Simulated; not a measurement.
Q: ZrS2 (CdI2 type, P-3m1) is relaxed with r²SCAN+D4 (plane waves, PAW). What lattice parameters of the conventional cell result?

A: a = 3.680 Å, c = 5.933 Å.

Q: Give the free coordinates with the occupied sites.

A: In one choice of origin and axes:

```tsv
atom	site	symmetry	x	y	z
Zr	1a	-3m.	0.0000	0.0000	0.0000
S	2d	3m.	0.3333	0.6667	0.2424
```

Q: Is it a metal or does it have a gap at this level?

A: A gap of 1.26 eV, indirect.

Measured, for comparison: gap (eV) 1.70 [fundamental, indirect; temperature not stated; as given in Miłosz Rybak, Tomasz Woźniak, Magdalena Birowska et al., Nanomaterials (2022), arXiv:2210.12074] against 1.26; a (Å) 3.662 [temperature not stated; as given in Torbjörn Björkman, The Journal of Chemical Physics (2014), arXiv:1406.2436] against 3.680; c (Å) 5.805 [temperature not stated; as given in Torbjörn Björkman, The Journal of Chemical Physics (2014), arXiv:1406.2436] against 5.933. The calculation is for a static lattice.

The r²SCAN+D4 relaxation kept the symmetry of its start. No spin polarisation was allowed. Scalar-relativistic: spin–orbit coupling is off unless named, which matters more the heavier the elements.

Potentials: the later of the program's two PAW sets.
